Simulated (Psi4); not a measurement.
**C4H4O (furan): wB97X/def2-SVP**

Aim: the vertical ionisation energy of C4H4O (furan) at wB97X/def2-SVP, from 2 runs. 

The calculation is run with Psi4 1.11.

1 further run of the same task is left out (set aside as unsound or not needed).

**Measured values to compare with.**

From NIST CCCBDB, for the gas: dipole moment 0.66 D.

The results are compared with them further down.

## (1) The structure to begin with

C4H4O: 9 atoms, total charge 0, spin state singlet. SMILES: `c1ccoc1`. The coordinates come from a PBE0-D4/def2-TZVP relaxation.

Bond lengths: C1–C2 1.427 Å, C2–C3 1.353 Å, C3–O4 1.351 Å, C1–C5 1.353 Å, O4–C5 1.351 Å, C1–H6 1.078 Å, C2–H7 1.078 Å, C3–H8 1.077 Å, C5–H9 1.077 Å. Some angles: C1–C2–C3 106.0°, C2–C1–C5 106.0°, C2–C3–O4 110.5°, C3–O4–C5 107.0°, C1–C5–O4 110.5°, C1–C2–H7 127.6°, C3–C2–H7 126.5°, C2–C1–H6 127.6°, C5–C1–H6 126.5°, C2–C3–H8 133.4°.

## (2) Energy and forces at wB97X/def2-SVP

Contents of job.in:

```
memory 1.6 GB

molecule system {
  C      0.281100     0.977400    -0.084000
  C      0.817600    -0.248800    -0.579600
  C     -0.000500    -1.224800    -0.122600
  O     -1.001000    -0.697400     0.616400
  C     -0.817300     0.641100     0.630900
  H      0.663600     1.973100    -0.240900
  H      1.694300    -0.382300    -1.192800
  H     -0.006600    -2.296600    -0.230700
  H     -1.542600     1.212000     1.186300
  units angstrom
  symmetry c1
  no_reorient
  no_com
}

set {
  puream true
  e_convergence 1e-09
  d_convergence 1e-08
  scf_type pk
  dft_radial_points 99
  dft_spherical_points 590
}

e_tot, wfn = gradient('wb97x/def2-SVP', return_wfn=True)
oeprop(wfn, 'MAYER_INDICES', 'DIPOLE', 'QUADRUPOLE')
```

Started as:

```sh
$ psi4 job.in job.out -n 1
```

job.out:

```text
[...]
  Running in c1 symmetry.
[...]
  Nuclear repulsion =  161.791643893696119
[...]
  Multiplicity = 1
[...]
  Nalpha       = 18
  Nbeta        = 18
[...]
    Number of basis functions: 90
[...]
   @RKS iter   1:  -229.67759600849212   -2.02223e-01   5.01701e-03 DIIS/ADIIS
[...]
   @RKS iter  11:  -229.79313856666715   -1.77920e-11   8.79488e-09 DIIS
[...]
    Orbital Energies [Eh]
    ---------------------
    Doubly Occupied:
       1A    -19.271107     2A    -10.317746     3A    -10.317715
       4A    -10.268160     5A    -10.267936     6A     -1.236595
       7A     -0.924358     8A     -0.869756     9A     -0.716890
      10A     -0.682119    11A     -0.660442    12A     -0.573780
      13A     -0.552688    14A     -0.516332    15A     -0.505527
      16A     -0.478941    17A     -0.383519    18A     -0.329078
[...]
  @RKS Final Energy:  -229.79313856666715
   => Energetics <=
    Nuclear Repulsion Energy =            161.7916438936961185
    One-Electron Energy =                -630.7035709501894871
    Two-Electron Energy =                 261.2672672004739525
    DFT Exchange-Correlation Energy =     -22.1484787106477476
    Empirical Dispersion Energy =           0.0000000000000000
    VV10 Nonlocal Energy =                  0.0000000000000000
    Total Energy =                       -229.7931385666671531
[...]
  -Total Gradient:
     Atom            X                  Y                   Z
    ------   -----------------  -----------------  -----------------
       1       -0.000401944624    -0.000623810303     0.000298246029
       2       -0.000735194704    -0.000110880084     0.000421315899
       3        0.005314811814    -0.002255434884    -0.003843846503
       4       -0.001543523642    -0.001132081209     0.000973768827
       5        0.001335405278     0.006873441206    -0.000275144793
       6       -0.002792931654    -0.007187504588     0.001160566811
       7       -0.006322433590     0.000923561346     0.004413339058
       8       -0.000125741176     0.007881311432     0.000914656471
       9        0.005241874237    -0.004386847914    -0.004044528296
[...]
 Multipole Moments:
 ------------------------------------------------------------------------------------
     Multipole            Electronic (a.u.)      Nuclear  (a.u.)        Total (a.u.)
 ------------------------------------------------------------------------------------
 L = 1.  Multiply by 2.5417464519 to convert [e a0] to [Debye]
 Dipole X            :         10.5782223          -10.4197609            0.1584615
 Dipole Y            :          8.0522216           -7.9436527            0.1085689
 Dipole Z            :         -6.7512510            6.6542926           -0.0969584
 Magnitude           :                                                    0.2151701
 L = 2.  Multiply by 1.3450342976 to convert [e a0^2] to [Debye ang]
 Quadrupole XX       :       -100.6034951           79.2757924          -21.3277027
 Quadrupole XY       :         -6.8698911            5.9984662           -0.8714249
[...]
```

Run time: 20 s. Hardware: 1 thread of Intel Xeon 6975P-C (Granite Rapids), shared host; peak memory 0.98 GiB.

## (3) The doublet cation at the same level

Contents of input.in:

```
memory 1600 mb

molecule geom {
  1 2
  C      0.281100     0.977400    -0.084000
  C      0.817600    -0.248800    -0.579600
  C     -0.000500    -1.224800    -0.122600
  O     -1.001000    -0.697400     0.616400
  C     -0.817300     0.641100     0.630900
  H      0.663600     1.973100    -0.240900
  H      1.694300    -0.382300    -1.192800
  H     -0.006600    -2.296600    -0.230700
  H     -1.542600     1.212000     1.186300
  symmetry c1
  no_reorient
  no_com
}

set basis def2-SVP
set reference uks
set puream true
set e_convergence 1e-09
set d_convergence 1e-08
set scf_type pk
set dft_radial_points 99
set dft_spherical_points 590
set maxiter 200

E, wfn = gradient('wb97x', return_wfn=True)
oeprop(wfn, 'DIPOLE', 'WIBERG_LOWDIN_INDICES', 'LOWDIN_CHARGES', title='WB97X')
print_variables()
```

Started as:

```sh
$ psi4 -n 1 input.in input.out
```

input.out:

```text
[...]
  Running in c1 symmetry.
[...]
  Nuclear repulsion =  161.791643893696119
[...]
  Multiplicity = 2
[...]
  Nalpha       = 18
  Nbeta        = 17
[...]
    Number of basis functions: 90
[...]
   @UKS iter   1:  -229.39994055391512    7.54321e-02   3.69079e-03 ADIIS/DIIS
[...]
   @UKS iter  14:  -229.46346688333341   -3.55271e-12   2.97725e-09 DIIS
[...]
   @S^2 Observed:                7.662799553E-01
[...]
  @UKS Final Energy:  -229.46346688333341
   => Energetics <=
    Nuclear Repulsion Energy =            161.7916438936961185
    One-Electron Energy =                -621.1328866865978853
    Two-Electron Energy =                 251.8803654308193529
    DFT Exchange-Correlation Energy =     -22.0025895212510072
    Empirical Dispersion Energy =           0.0000000000000000
    VV10 Nonlocal Energy =                  0.0000000000000000
    Total Energy =                       -229.4634668833334104
[...]
  -Total Gradient:
     Atom            X                  Y                   Z
    ------   -----------------  -----------------  -----------------
       1       -0.053805977929     0.018686955111     0.038795419878
       2       -0.016498673283    -0.066801642085     0.004219040911
       3        0.040998215752     0.017305319499    -0.026185921551
       4       -0.000001585698    -0.000035588770     0.000028071061
       5        0.033710883521     0.033894819775    -0.019552109997
       6       -0.003854446808    -0.008450433510     0.001747172279
       7       -0.007741431461     0.000489266439     0.005341591100
       8       -0.000365506908     0.011462870567     0.001448074221
       9        0.007532416324    -0.006566853252    -0.005825112634
[...]
 Multipole Moments:
 ------------------------------------------------------------------------------------
     Multipole            Electronic (a.u.)      Nuclear  (a.u.)        Total (a.u.)
 ------------------------------------------------------------------------------------
 L = 1.  Multiply by 2.5417464519 to convert [e a0] to [Debye]
 Dipole X            :         10.4723774          -10.4197609            0.0526165
 Dipole Y            :          7.9571062           -7.9436527            0.0134534
 Dipole Z            :         -6.6787737            6.6542926           -0.0244811
 Magnitude           :                                                    0.0595720
[...]
```

Wall time 32 s (1 thread of Intel Xeon 6975P-C (Granite Rapids), shared host); peak memory 0.99 GiB.

## (4) Results

At wB97X/def2-SVP:

| quantity | value |
| --- | --- |
| singlet C4H4O: total energy | -229.79314 Eh |
| singlet C4H4O: dipole moment | 0.55 D |
| singlet C4H4O: HOMO energy | -8.95 eV |
| singlet C4H4O: LUMO energy | 2.75 eV |
| singlet C4H4O: HOMO–LUMO gap | 11.71 eV |
| singlet C4H4O: largest force on an atom | 0.408 eV/Å |
| doublet cation: total energy | -229.46347 Eh |
| doublet cation: HOMO energy (highest over α and β) | -17.03 eV |
| doublet cation: LUMO energy (lowest over α and β) | -8.96 eV |
| doublet cation: ⟨S²⟩ | 0.766 |
| doublet cation: largest force on an atom | 3.545 eV/Å |
| vertical ionisation energy (to the doublet cation) | 8.971 eV |

**Reading.** Removing an electron at fixed nuclei costs 8.97 eV (207 kcal/mol). The largest force (singlet C4H4O) is 0.41 eV/Å: the shape isn't a stationary point for this species at this level. The negative HOMO energy of the first species, 8.95 eV, lies 0.02 eV below that difference. At wB97X/def2-SVP: Experiment gives 0.66 D for the dipole moment (NIST CCCBDB), so the computed value is 0.11 D (17 %) too low.
